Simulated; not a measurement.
# B₂H (doublet): PBE, revPBE, r2SCAN, PBE0, B3LYP, wB97X-V over vertical spin and charge gaps and displaced geometries, cc-pVTZ

How well do these functionals follow the top wave-function level for B₂H (doublet) over vertical spin and charge gaps and displaced geometries?

Computed with an electronic-structure code, Gaussian basis. Level: cc-pVTZ, all electrons in the functionals.

To be run: PBE, revPBE, r2SCAN, PBE0, B3LYP, wB97X-V, at charge 0, doublet; charge 0, quartet; charge 1, singlet; charge 1, triplet; displaced geometry v1; displaced geometry v2 (not every functional at every point).

16 further runs of the same task are left out: 4 for a known fault of the program, 2 that didn't finish, 10 set aside as unsound or not needed.

### 1 What is computed

The geometry is a PBE0/def2-TZVP stationary point (not a proven minimum).

3 atoms, charge 0, spin multiplicity 2.

Atoms are counted from 1 here; the program's logs count them from 0.

Bond lengths: B1–B2 1.523 Å, B1–H3 1.177 Å. Angles: B2–B1–H3 180.0°.

Geometry (Å):

```csv
atom,x (Å),y (Å),z (Å)
B1,0.0000,0.0000,0.1151
B2,0.0000,0.0000,-1.4076
H3,0.0000,0.0000,1.2925
```

No dispersion term is added; wB97X-V holds VV10 nonlocal correlation. B3LYP takes the VWN-RPA correlation.

The geometry shown and the zero of energy belong to the point charge 0, doublet. The yardstick, UCCSD(T), and other wave-function levels (R restricted, U unrestricted, valence and pair active spaces) come from earlier runs.

### 2 PBE, charge 0, doublet

The input, in.yaml:

```yaml
crystal:
  periodic: [false, false, false]
  atoms:
    - {symbol: B, position_ang: [0.000000, 0.000000, 0.115089]}
    - {symbol: B, position_ang: [0.000000, 0.000000, -1.407623]}
    - {symbol: H, position_ang: [0.000000, 0.000000, 1.292533]}
basis:
  gaussian: {orbitals: cc-pVTZ}
magnetization: {spin_polarized: true, initial_magnetization: 1}
hamiltonian: {xc: {name: PBE}}
output: {orbitals: {seedname: orbitals}}
```

Launch:

```sh
dft run in.yaml --threads 1 --pin off --events-out ev --progress --plain --max-ram 2393MiB
```

The log of the run (excerpt; [...] marks lines left out):

```text
Functional definition: PBE
  name "PBE"
  cite "Perdew, Burke & Ernzerhof, Phys. Rev. Lett. 77, 3865 (1996) doi:10.1103/PhysRevLett.77.3865"
  parent pbe
[...]
484 factors; their error is unknown
[...]
mean field -1360.53277035 eV, -49.9986571082 hartree, gradient 6.5e-6 eV, S^2 1.755527; 12 other end points of the search recorded, 0 dependent functions left out
reference -1360.53280275 eV, -49.9986582988 hartree; 6, 5 occupied and 68, 69 virtual orbitals, 484 factors
Total energy: -1360.53280275 eV, -49.9986582988 hartree
```

It took 15 s on 1 thread of Intel Xeon at 2.50GHz, shared host.

From the report: ⟨S²⟩ of the determinant 1.756 (pure doublet: 0.75). The determinant is far from a pure spin state, so its energy mixes those of several spin states (harmless only where they are near-degenerate, as at dissociation).

### 3 PBE, charge 0, quartet

Edit in.yaml of step 2 so:

```diff
@@ -8,3 +8,3 @@
   gaussian: {orbitals: cc-pVTZ}
-magnetization: {spin_polarized: true, initial_magnetization: 1}
+magnetization: {spin_polarized: true, initial_magnetization: 3}
 hamiltonian: {xc: {name: PBE}}
```

Same command.

The log of the run (excerpt; [...] marks lines left out):

```text
Functional definition: PBE
  name "PBE"
  cite "Perdew, Burke & Ernzerhof, Phys. Rev. Lett. 77, 3865 (1996) doi:10.1103/PhysRevLett.77.3865"
  parent pbe
[...]
484 factors; their error is unknown
[...]
mean field -1361.08420036 eV, -50.0189217872 hartree, gradient 1.7e-5 eV, S^2 3.752681; 0 other end points of the search recorded, 0 dependent functions left out
reference -1361.08423603 eV, -50.0189230981 hartree; 7, 4 occupied and 67, 70 virtual orbitals, 484 factors
Total energy: -1361.08423603 eV, -50.0189230981 hartree
```

Wall time 1.4 s (1 thread of Intel Xeon at 2.50GHz, shared host).

From the report: ⟨S²⟩ of the determinant 3.753 (pure quartet: 3.75).

From charge 0, doublet: -12.7 kcal/mol.

### 4 PBE, charge 1, singlet

Edit in.yaml of step 3 so:

```diff
@@ -8,3 +8,4 @@
   gaussian: {orbitals: cc-pVTZ}
-magnetization: {spin_polarized: true, initial_magnetization: 3}
+total_charge: 1
+magnetization: {spin_polarized: true, initial_magnetization: 0}
 hamiltonian: {xc: {name: PBE}}
```

Same command.

The log of the run (excerpt; [...] marks lines left out):

```text
Functional definition: PBE
  name "PBE"
  cite "Perdew, Burke & Ernzerhof, Phys. Rev. Lett. 77, 3865 (1996) doi:10.1103/PhysRevLett.77.3865"
  parent pbe
[...]
484 factors; their error is unknown
[...]
mean field -1350.94378252 eV, -49.6462683050 hartree, gradient 1.2e-5 eV, S^2 1.003403; 15 other end points of the search recorded, 0 dependent functions left out
reference -1350.94381618 eV, -49.6462695422 hartree; 5, 5 occupied and 69, 69 virtual orbitals, 484 factors
Total energy: -1350.94381618 eV, -49.6462695422 hartree
```

It took 15 s on 1 thread of Intel Xeon at 2.50GHz, shared host.

From the report: ⟨S²⟩ of the determinant 1.003 (pure singlet: 0.00). The determinant is far from a pure spin state, so its energy mixes those of several spin states (harmless only where they are near-degenerate, as at dissociation).

From charge 0, doublet: +221.1 kcal/mol.

### 5 PBE, charge 1, triplet

Edit in.yaml of step 4 so:

```diff
@@ -9,3 +9,3 @@
 total_charge: 1
-magnetization: {spin_polarized: true, initial_magnetization: 0}
+magnetization: {spin_polarized: true, initial_magnetization: 2}
 hamiltonian: {xc: {name: PBE}}
```

Launched as before.

The log of the run (excerpt; [...] marks lines left out):

```text
Functional definition: PBE
  name "PBE"
  cite "Perdew, Burke & Ernzerhof, Phys. Rev. Lett. 77, 3865 (1996) doi:10.1103/PhysRevLett.77.3865"
  parent pbe
[...]
484 factors; their error is unknown
[...]
mean field -1351.31681266 eV, -49.6599769097 hartree, gradient 1.5e-5 eV, S^2 2.001867; 6 other end points of the search recorded, 0 dependent functions left out
reference -1351.31684846 eV, -49.6599782254 hartree; 6, 4 occupied and 68, 70 virtual orbitals, 484 factors
Total energy: -1351.31684846 eV, -49.6599782254 hartree
```

It took 7 s on 1 thread of Intel Xeon at 2.50GHz, shared host.

From the report: ⟨S²⟩ of the determinant 2.002 (pure triplet: 2.00).

From charge 0, doublet: +212.5 kcal/mol.

### 6 PBE, displaced geometry v1

The input, in.yaml:

```yaml
crystal:
  periodic: [false, false, false]
  atoms:
    - {symbol: B, position_ang: [-0.015433, -0.009008, 0.136729]}
    - {symbol: B, position_ang: [-0.016266, -0.025151, -1.397136]}
    - {symbol: H, position_ang: [0.031698, 0.034159, 1.260407]}
basis:
  gaussian: {orbitals: cc-pVTZ}
magnetization: {spin_polarized: true, initial_magnetization: 1}
hamiltonian: {xc: {name: PBE}}
output: {orbitals: {seedname: orbitals}}
```

The command is unchanged.

The log of the run (excerpt; [...] marks lines left out):

```text
Functional definition: PBE
  name "PBE"
  cite "Perdew, Burke & Ernzerhof, Phys. Rev. Lett. 77, 3865 (1996) doi:10.1103/PhysRevLett.77.3865"
  parent pbe
[...]
484 factors; their error is unknown
[...]
mean field -1360.48906173 eV, -49.9970508461 hartree, gradient 8.4e-6 eV, S^2 1.754564; 16 other end points of the search recorded, 0 dependent functions left out
reference -1360.48909412 eV, -49.9970520364 hartree; 6, 5 occupied and 68, 69 virtual orbitals, 484 factors
Total energy: -1360.48909412 eV, -49.9970520364 hartree
```

Run time: 27 s. Hardware: 1 thread of Intel Xeon at 2.50GHz, shared host.

From the report: ⟨S²⟩ of the determinant 1.755 (pure doublet: 0.75). The determinant is far from a pure spin state, so its energy mixes those of several spin states (harmless only where they are near-degenerate, as at dissociation).

From charge 0, doublet: +1.0 kcal/mol.

### 7 PBE, displaced geometry v2

The input, in.yaml:

```yaml
crystal:
  periodic: [false, false, false]
  atoms:
    - {symbol: B, position_ang: [0.084376, 0.005225, 0.110087]}
    - {symbol: B, position_ang: [-0.080498, 0.013599, -1.401031]}
    - {symbol: H, position_ang: [-0.003878, -0.018825, 1.290944]}
basis:
  gaussian: {orbitals: cc-pVTZ}
magnetization: {spin_polarized: true, initial_magnetization: 1}
hamiltonian: {xc: {name: PBE}}
output: {orbitals: {seedname: orbitals}}
```

Same command.

The log of the run (excerpt; [...] marks lines left out):

```text
Functional definition: PBE
  name "PBE"
  cite "Perdew, Burke & Ernzerhof, Phys. Rev. Lett. 77, 3865 (1996) doi:10.1103/PhysRevLett.77.3865"
  parent pbe
[...]
484 factors; their error is unknown
[...]
mean field -1360.52392010 eV, -49.9983318674 hartree, gradient 9.9e-6 eV, S^2 1.745349; 16 other end points of the search recorded, 0 dependent functions left out
reference -1360.52395230 eV, -49.9983330507 hartree; 6, 5 occupied and 68, 69 virtual orbitals, 484 factors
Total energy: -1360.52395230 eV, -49.9983330507 hartree
```

It took 20 s on 1 thread of Intel Xeon at 2.50GHz, shared host.

From the report: ⟨S²⟩ of the determinant 1.745 (pure doublet: 0.75). The determinant is far from a pure spin state, so its energy mixes those of several spin states (harmless only where they are near-degenerate, as at dissociation).

From charge 0, doublet: +0.2 kcal/mol.

### 8 revPBE, charge 0, doublet

The input, in.yaml:

```yaml
crystal:
  periodic: [false, false, false]
  atoms:
    - {symbol: B, position_ang: [0.000000, 0.000000, 0.115089]}
    - {symbol: B, position_ang: [0.000000, 0.000000, -1.407623]}
    - {symbol: H, position_ang: [0.000000, 0.000000, 1.292533]}
basis:
  gaussian: {orbitals: cc-pVTZ}
magnetization: {spin_polarized: true, initial_magnetization: 1}
hamiltonian: {xc: {name: revPBE}}
```

Launched as before.

The log of the run (excerpt; [...] marks lines left out):

```text
Functional definition: revPBE
  name "revPBE"
  cite "Zhang & Yang, Phys. Rev. Lett. 80, 890 (1998) doi:10.1103/PhysRevLett.80.890"
  cite "Perdew, Burke & Ernzerhof, Phys. Rev. Lett. 77, 3865 (1996) doi:10.1103/PhysRevLett.77.3865"
[...]
484 factors; their error is unknown
[...]
mean field -1362.71006608 eV, -50.0786712505 hartree, gradient 1.8e-5 eV, S^2 1.756413; 11 other end points of the search recorded, 0 dependent functions left out
reference -1362.71010647 eV, -50.0786727345 hartree; 6, 5 occupied and 68, 69 virtual orbitals, 484 factors
Total energy: -1362.71010647 eV, -50.0786727345 hartree
```

It took 17 s on 1 thread of Intel Xeon at 2.50GHz, shared host.

From the report: ⟨S²⟩ of the determinant 1.756 (pure doublet: 0.75). The determinant is far from a pure spin state, so its energy mixes those of several spin states (harmless only where they are near-degenerate, as at dissociation).

### 9 revPBE, charge 1, singlet

Edit in.yaml of step 8 so:

```diff
@@ -8,3 +8,4 @@
   gaussian: {orbitals: cc-pVTZ}
-magnetization: {spin_polarized: true, initial_magnetization: 1}
+total_charge: 1
+magnetization: {spin_polarized: true, initial_magnetization: 0}
 hamiltonian: {xc: {name: revPBE}}
```

The command is unchanged.

The log of the run (excerpt; [...] marks lines left out):

```text
Functional definition: revPBE
  name "revPBE"
  cite "Zhang & Yang, Phys. Rev. Lett. 80, 890 (1998) doi:10.1103/PhysRevLett.80.890"
  cite "Perdew, Burke & Ernzerhof, Phys. Rev. Lett. 77, 3865 (1996) doi:10.1103/PhysRevLett.77.3865"
[...]
484 factors; their error is unknown
[...]
mean field -1353.17792299 eV, -49.7283714531 hartree, gradient 2.2e-6 eV, S^2 1.003906; 12 other end points of the search recorded, 0 dependent functions left out
reference -1353.17796493 eV, -49.7283729941 hartree; 5, 5 occupied and 69, 69 virtual orbitals, 484 factors
Total energy: -1353.17796493 eV, -49.7283729941 hartree
```

It took 15 s on 1 thread of Intel Xeon at 2.50GHz, shared host.

From the report: ⟨S²⟩ of the determinant 1.004 (pure singlet: 0.00). The determinant is far from a pure spin state, so its energy mixes those of several spin states (harmless only where they are near-degenerate, as at dissociation).

From charge 0, doublet: +219.8 kcal/mol.

### 10 r2SCAN, charge 0, doublet

Edit in.yaml of step 9 so:

```diff
@@ -8,4 +8,3 @@
   gaussian: {orbitals: cc-pVTZ}
-total_charge: 1
-magnetization: {spin_polarized: true, initial_magnetization: 0}
-hamiltonian: {xc: {name: revPBE}}
+magnetization: {spin_polarized: true, initial_magnetization: 1}
+hamiltonian: {xc: {name: r2SCAN}}
```

Launched as before.

The log of the run (excerpt; [...] marks lines left out):

```text
Functional definition: r2SCAN
  name "r2SCAN"
  cite "Furness, Kaplan, Ning, Perdew & Sun, J. Phys. Chem. Lett. 11, 8208 (2020) doi:10.1021/acs.jpclett.0c02405"
  cite "Furness, Kaplan, Ning, Perdew & Sun, J. Phys. Chem. Lett. 11, 9248 (2020) doi:10.1021/acs.jpclett.0c03077"
  parent r2scan
[...]
484 factors; their error is unknown
[...]
mean field -1362.21922186 eV, -50.0606330578 hartree, gradient 2.3e-5 eV, S^2 1.761576; 8 other end points of the search recorded, 0 dependent functions left out
reference -1362.21923353 eV, -50.0606334868 hartree; 6, 5 occupied and 68, 69 virtual orbitals, 484 factors
Total energy: -1362.21923353 eV, -50.0606334868 hartree
```

Run time: 15 s. Hardware: 1 thread of Intel Xeon at 2.50GHz, shared host.

From the report: ⟨S²⟩ of the determinant 1.762 (pure doublet: 0.75). The determinant is far from a pure spin state, so its energy mixes those of several spin states (harmless only where they are near-degenerate, as at dissociation).

### 11 r2SCAN, charge 0, quartet

Edit in.yaml of step 10 so:

```diff
@@ -8,3 +8,3 @@
   gaussian: {orbitals: cc-pVTZ}
-magnetization: {spin_polarized: true, initial_magnetization: 1}
+magnetization: {spin_polarized: true, initial_magnetization: 3}
 hamiltonian: {xc: {name: r2SCAN}}
```

Same command.

The log of the run (excerpt; [...] marks lines left out):

```text
Functional definition: r2SCAN
  name "r2SCAN"
  cite "Furness, Kaplan, Ning, Perdew & Sun, J. Phys. Chem. Lett. 11, 8208 (2020) doi:10.1021/acs.jpclett.0c02405"
  cite "Furness, Kaplan, Ning, Perdew & Sun, J. Phys. Chem. Lett. 11, 9248 (2020) doi:10.1021/acs.jpclett.0c03077"
  parent r2scan
[...]
484 factors; their error is unknown
[...]
mean field -1362.69910456 eV, -50.0782684220 hartree, gradient 2.9e-5 eV, S^2 3.755082; 0 other end points of the search recorded, 0 dependent functions left out
reference -1362.69911660 eV, -50.0782688644 hartree; 7, 4 occupied and 67, 70 virtual orbitals, 484 factors
Total energy: -1362.69911660 eV, -50.0782688644 hartree
```

Run time: 2.8 s. Hardware: 1 thread of Intel Xeon at 2.50GHz, shared host.

From the report: ⟨S²⟩ of the determinant 3.755 (pure quartet: 3.75).

From charge 0, doublet: -11.1 kcal/mol.

### 12 r2SCAN, charge 1, singlet

Edit in.yaml of step 11 so:

```diff
@@ -8,3 +8,5 @@
   gaussian: {orbitals: cc-pVTZ}
-magnetization: {spin_polarized: true, initial_magnetization: 3}
+total_charge: 1
+magnetization: {spin_polarized: true, initial_magnetization: 0}
 hamiltonian: {xc: {name: r2SCAN}}
+output: {forces: true}
```

Same command.

The log of the run:

```text
Functional definition: r2SCAN
  name "r2SCAN"
  cite "Furness, Kaplan, Ning, Perdew & Sun, J. Phys. Chem. Lett. 11, 8208 (2020) doi:10.1021/acs.jpclett.0c02405"
  cite "Furness, Kaplan, Ning, Perdew & Sun, J. Phys. Chem. Lett. 11, 9248 (2020) doi:10.1021/acs.jpclett.0c03077"
  parent r2scan
  parameter k0 = 0.174
  parameter k1 = 0.065
  parameter a1 = 4.9479
  exchange = r2scan_x(k0 = k0, k1 = k1, a1 = a1)
  correlation = r2scan_c
484 factors; their error is unknown
mean field evaluation 1: about -1344.9204 eV, gradient 2.6e1 eV
mean field evaluation 2: about -1305.2664 eV, gradient 6.2e1 eV
mean field evaluation 4: about -1348.0911 eV, gradient 1.5e1 eV
mean field evaluation 8: about -1348.9486 eV, gradient 1.2e1 eV
mean field evaluation 16: about -1351.4613 eV, gradient 1.2e0 eV
mean field evaluation 32: about -1352.5171 eV, gradient 5.1e-2 eV
mean field evaluation 64: about -1352.4987 eV, gradient 4.0e-6 eV
mean field evaluation 96: about -1351.4719 eV, gradient 2.9e-2 eV
mean field evaluation 128: about -1352.0614 eV, gradient 5.4e0 eV
mean field evaluation 160: about -1350.6435 eV, gradient 9.4e0 eV
mean field -1352.49866337 eV, -49.7034091222 hartree, gradient 7.2e-6 eV, S^2 1.007183; 13 other end points of the search recorded, 0 dependent functions left out
the calculation of the forces begins
reference -1352.49867612 eV, -49.7034095909 hartree; 5, 5 occupied and 69, 69 virtual orbitals, 484 factors
Total energy: -1352.49867612 eV, -49.7034095909 hartree
Atom 0 at     0.000000     0.000000     0.115089 Å, force     0.000000    -0.000000     3.442804 eV/Å
Atom 1 at     0.000000     0.000000    -1.407623 Å, force    -0.000000     0.000000    -3.295631 eV/Å
Atom 2 at     0.000000     0.000000     1.292533 Å, force    -0.000000     0.000000    -0.147173 eV/Å
Dipole moment:     0.000000     0.000000    -0.060556 e Å
```

Wall time 24 s (1 thread of Intel Xeon at 2.50GHz, shared host).

From the report: ⟨S²⟩ of the determinant 1.007 (pure singlet: 0.00). The determinant is far from a pure spin state, so its energy mixes those of several spin states (harmless only where they are near-degenerate, as at dissociation).

From charge 0, doublet: +224.2 kcal/mol.

### 13 r2SCAN, charge 1, triplet

Edit in.yaml of step 12 so:

```diff
@@ -9,3 +9,3 @@
 total_charge: 1
-magnetization: {spin_polarized: true, initial_magnetization: 0}
+magnetization: {spin_polarized: true, initial_magnetization: 2}
 hamiltonian: {xc: {name: r2SCAN}}
```

Launched as before.

The log of the run:

```text
Functional definition: r2SCAN
  name "r2SCAN"
  cite "Furness, Kaplan, Ning, Perdew & Sun, J. Phys. Chem. Lett. 11, 8208 (2020) doi:10.1021/acs.jpclett.0c02405"
  cite "Furness, Kaplan, Ning, Perdew & Sun, J. Phys. Chem. Lett. 11, 9248 (2020) doi:10.1021/acs.jpclett.0c03077"
  parent r2scan
  parameter k0 = 0.174
  parameter k1 = 0.065
  parameter a1 = 4.9479
  exchange = r2scan_x(k0 = k0, k1 = k1, a1 = a1)
  correlation = r2scan_c
484 factors; their error is unknown
mean field evaluation 1: about -1346.2198 eV, gradient 2.6e1 eV
mean field evaluation 2: about -1315.2112 eV, gradient 5.9e1 eV
mean field evaluation 4: about -1352.5150 eV, gradient 7.0e0 eV
mean field evaluation 8: about -1352.9654 eV, gradient 1.5e-1 eV
mean field evaluation 16: about -1352.9450 eV, gradient 6.5e-5 eV
mean field evaluation 32: about -1351.7423 eV, gradient 1.6e-2 eV
mean field -1352.94498127 eV, -49.7198110027 hartree, gradient 6.5e-5 eV, S^2 2.004122; 6 other end points of the search recorded, 0 dependent functions left out
the calculation of the forces begins
reference -1352.94499430 eV, -49.7198114816 hartree; 6, 4 occupied and 68, 70 virtual orbitals, 484 factors
Total energy: -1352.94499430 eV, -49.7198114816 hartree
Atom 0 at     0.000000     0.000000     0.115089 Å, force     0.000000     0.000000     3.545394 eV/Å
Atom 1 at     0.000000     0.000000    -1.407623 Å, force    -0.000000    -0.000000    -3.381107 eV/Å
Atom 2 at     0.000000     0.000000     1.292533 Å, force    -0.000000    -0.000000    -0.164287 eV/Å
Dipole moment:     0.000000    -0.000000    -0.022349 e Å
```

Wall time 10 s (1 thread of Intel Xeon at 2.50GHz, shared host).

From the report: ⟨S²⟩ of the determinant 2.004 (pure triplet: 2.00).

From charge 0, doublet: +213.9 kcal/mol.

### 14 r2SCAN, displaced geometry v1

The input, in.yaml:

```yaml
crystal:
  periodic: [false, false, false]
  atoms:
    - {symbol: B, position_ang: [-0.015433, -0.009008, 0.136729]}
    - {symbol: B, position_ang: [-0.016266, -0.025151, -1.397136]}
    - {symbol: H, position_ang: [0.031698, 0.034159, 1.260407]}
basis:
  gaussian: {orbitals: cc-pVTZ}
magnetization: {spin_polarized: true, initial_magnetization: 1}
hamiltonian: {xc: {name: r2SCAN}}
```

Same command.

The log of the run (excerpt; [...] marks lines left out):

```text
Functional definition: r2SCAN
  name "r2SCAN"
  cite "Furness, Kaplan, Ning, Perdew & Sun, J. Phys. Chem. Lett. 11, 8208 (2020) doi:10.1021/acs.jpclett.0c02405"
  cite "Furness, Kaplan, Ning, Perdew & Sun, J. Phys. Chem. Lett. 11, 9248 (2020) doi:10.1021/acs.jpclett.0c03077"
  parent r2scan
[...]
484 factors; their error is unknown
[...]
mean field -1362.18209765 eV, -50.0592687686 hartree, gradient 4.7e-6 eV, S^2 1.761043; 10 other end points of the search recorded, 0 dependent functions left out
reference -1362.18210938 eV, -50.0592691994 hartree; 6, 5 occupied and 68, 69 virtual orbitals, 484 factors
Total energy: -1362.18210938 eV, -50.0592691994 hartree
```

Run time: 36 s. Hardware: 1 thread of Intel Xeon at 2.50GHz, shared host.

From the report: ⟨S²⟩ of the determinant 1.761 (pure doublet: 0.75). The determinant is far from a pure spin state, so its energy mixes those of several spin states (harmless only where they are near-degenerate, as at dissociation).

From charge 0, doublet: +0.9 kcal/mol.

(Continued in part 2 of 3.)
